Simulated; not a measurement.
# GaI3: inputs that go wrong

5 inputs were typed for GaI3. Each is run as it stands; the log then has to tell whether the result can be used.

The runs use an electronic-structure code, Gaussian basis; the settings change from run to run.

1 further run of the same task is left out (it didn't finish).

## (1) The geometry

The structure was relaxed beforehand with r2SCAN-D4/def2-SVP. I takes a core potential in def2 sets; no spin-orbit term is included.

4 atoms, charge 0, spin multiplicity 1.

Atoms are counted from 1 here; the program's logs count them from 0.

Bond lengths: Ga1–I2 2.475 Å, Ga1–I3 2.475 Å, Ga1–I4 2.475 Å. Angles: I2–Ga1–I3 120.0°, I2–Ga1–I4 120.0°, I3–Ga1–I4 120.0°.

## (2) Try 1

The input, in.yaml:

```yaml
crystal:
  periodic: [false, false, false]
  atoms:
    - {symbol: Ga, position_ang: [0.119154, 0.075254, 0.068795]}
    - {symbol: I, position_ang: [2.299255, -0.094563, 0.028277]}
    - {symbol: I, position_ang: [-1.515498, 1.955151, -0.324840]}
    - {symbol: I, position_ang: [-0.963499, -2.042354, -0.184232]}
basis:
  gaussian: {orbitals: def2-TZVPP, fitting: {mean_field: cc-pVTZ-jkfit}}
total_charge: 1
magnetization: {spin_polarized: false, initial_magnetization: 1}
hamiltonian: {xc: {name: SVWN5}}
```

Run with:

```bash
dft run in.yaml --threads 2 --pin off --events-out ev --progress --plain --max-ram 4352MiB
```

The log of the run:

```text
Functional definition: SVWN5
  name "SVWN5"
  cite "Dirac, Proc. Camb. Phil. Soc. 26, 376 (1930) doi:10.1017/S0305004100016108"
  cite "Slater, Phys. Rev. 81, 385 (1951) doi:10.1103/PhysRev.81.385"
  cite "Vosko, Wilk & Nusair, Can. J. Phys. 58, 1200 (1980) doi:10.1139/p80-159"
  exchange = slater_x
  correlation = vwn5_c
Error: <dir> the basis set cc-pVTZ-JKFIT has no functions for I
```

Wall time 0.1 s (2 threads of Intel Xeon Platinum 8488C, shared host).

Diagnosis: Refused before any calculation. The fitting set named has no entry for an element of this molecule. Cure: leave the fitting key out, or name a set that covers all elements and suits the basis. The input also asks for charge 1 and multiplicity 2, not those of the species named; set them back first. Its coordinates are also moved off the relaxed structure.

## (3) Try 2

The input, in.yaml:

```yaml
crystal:
  periodic: [false, false, false]
  atoms:
    - {symbol: Ga, position_ang: [0.000070, 0.000027, 0.000020]}
    - {symbol: I, position_ang: [1.484833, -0.016367, 0.007670]}
    - {symbol: I, position_ang: [-0.728331, 1.509610, -0.010221]}
    - {symbol: I, position_ang: [-0.756562, -1.490536, 0.002959]}
basis:
  gaussian: {orbitals: def2-mTZVP}
hamiltonian: {xc: {name: HF}}
correlation: {method: rpa}
```

Same command.

The log of the run:

```text
Functional definition: HF
  name "HF"
  cite "Fock, Z. Phys. 61, 126 (1930) doi:10.1007/BF01340294"
  parent pbe
  exchange = exact_x
  correlation = 0
1339 factors; integrals over basis functions are off by at most 1.5e-4 eV
mean field evaluation 1: about -76486.4871 eV, gradient 2.9e1 eV
mean field evaluation 2: about -76486.5992 eV, gradient 2.9e1 eV
mean field evaluation 4: about -76488.1221 eV, gradient 2.8e0 eV
mean field evaluation 8: about -76488.1408 eV, gradient 1.4e-4 eV
mean field -76488.14076326 eV, -2810.8873275258 hartree, gradient 2.4e-6 eV, S^2 0.000000; 0 other end points of the search recorded, 0 dependent functions left out
21 core orbitals not correlated: weight in the atoms' cores, before any rotation towards them, 0.998 or more for the frozen orbitals, at most 0.002 for the correlated occupied ones
reference -76488.14076326 eV, -2810.8873275258 hartree; 32, 32 occupied and 91, 91 virtual orbitals, 1339 factors
Total energy: -76508.17007989 eV, -2811.6233913357 hartree
```

It took 5 s on 2 threads of Intel Xeon Platinum 8488C, shared host.

**Diagnosis.** It ended without an error, which proves nothing about the input. The geometry is squeezed well below its size. The shortest distance is 1.48 Å (Ga1–I2), against 2.47 Å in the relaxed molecule. Its energy is no property of the relaxed molecule. Fix: use the relaxed coordinates.

## (4) Try 3

The input, in.yaml:

```yaml
crystal:
  periodic: [false, false, false]
  atoms:
    - {symbol: Ga, position_ang: [-0.000218, 0.031659, 0.006356]}
    - {symbol: I, position_ang: [2.504837, -0.030378, -0.004005]}
    - {symbol: I, position_ang: [-1.238871, 2.226962, -0.014083]}
    - {symbol: I, position_ang: [-1.259401, -2.139365, -0.022813]}
basis:
  gaussian: {orbitals: def2-TZVP}
magnetization: {spin_polarized: true, initial_magnetization: 1}
hamiltonian: {xc: {name: wPBEh}}
scf: {omitted_lower_state_checks: [starts]}
output: {forces: true}
```

Same command.

The log of the run:

```text
Error: a molecule whose nuclei and cores have a total charge of 106 cannot have a net charge of 0 together with 1 unpaired electrons
```

Wall time 0.05 s (2 threads of Intel Xeon Platinum 8488C, shared host).

**Diagnosis.** The program refused the input. The number of unpaired electrons doesn't fit the electron count. Its coordinates are also moved off the relaxed structure. To mend it, make charge and initial_magnetization agree: an even electron count takes an even number of unpaired electrons.

## (5) Try 4

The input, in.yaml:

```yaml
crystal:
  periodic: [false, false, false]
  atoms:
    - {symbol: Ga, position_ang: [0.000100, 0.000039, 0.000033]}
    - {symbol: I, position_ang: [2.474721, -0.027278, 0.012784]}
    - {symbol: I, position_ang: [-1.213885, 2.156586, -0.017034]}
    - {symbol: I, position_ang: [-1.260936, -2.129336, 0.004228]}
basis:
  gaussian: {orbitals: def2-SVP, fitting: {mean_field: def2-universal-jkfit}}
hamiltonian: {xc: {name: HF}}
correlation: {method: mp2, frozen_orbitals: {Ga: 0}}
accuracy: high
scf: {lower_state_search: full}
```

The command is unchanged.

The log of the run:

```text
Functional definition: HF
  name "HF"
  cite "Fock, Z. Phys. 61, 126 (1930) doi:10.1007/BF01340294"
  parent pbe
  exchange = exact_x
  correlation = 0
Error: "frozen_orbitals" has no count for I
```

It took 0.05 s on 2 threads of Intel Xeon Platinum 8488C, shared host.

What is wrong: Refused before any calculation. Frozen orbitals are typed for one element alone, and the program wants a count for each. Cure: leave frozen_orbitals out, or give every element a count that its core really has.

## (6) Try 5

The input, in.yaml:

```yaml
crystal:
  periodic: [false, false, false]
  atoms:
    - {symbol: Ga, position_ang: [-0.016570, 0.011016, 0.001065]}
    - {symbol: I, position_ang: [2.458566, -0.023588, 0.016118]}
    - {symbol: I, position_ang: [-1.176583, 2.114272, -0.024691]}
    - {symbol: I, position_ang: [-1.319990, -2.151391, 0.003735]}
basis:
  gaussian: {orbitals: def2-mTZVP, nuclear_model: gaussian, point_charges: [{charge: 2.00, position_ang: [5.832, 0.885, -0.950]}]}
magnetization: {spin_polarized: true, initial_magnetization: 1}
hamiltonian: {xc: {name: wB97M-V}}
scf: {lower_state_search: light}
output: {forces: true}
```

The command is unchanged.

The log of the run:

```text
Error: a molecule whose nuclei and cores have a total charge of 106 cannot have a net charge of 0 together with 1 unpaired electrons
```

It took 0.05 s on 2 threads of Intel Xeon Platinum 8488C, shared host.

What is wrong: Refused before any calculation. The number of unpaired electrons doesn't fit the electron count. Its coordinates are also moved off the relaxed structure. Cure: make charge and initial_magnetization agree: an even electron count takes an even number of unpaired electrons, and remove the point charge.

## (7) Summary

```csv
try,level,ended,cause,time
1,SVWN5/def2-TZVPP,refused,the fitting set named has no entry for an element of this molecule,0.1 s
2,RPA/def2-mTZVP,converged,the geometry is squeezed well below its size,5 s
3,wPBEh/def2-TZVP,refused,the number of unpaired electrons doesn't fit the electron count,0.05 s
4,MP2/def2-SVP,refused,"frozen orbitals are typed for one element alone, and the program wants a count for each",0.05 s
5,wB97M-V/def2-mTZVP,refused,the number of unpaired electrons doesn't fit the electron count,0.05 s
```

**Reading.** 4 refused, 1 converged. A refusal costs next to no computing time. The dangerous case is the input that converges on a wrong geometry, charge, spin, basis or grid: often only a look at the input shows it.
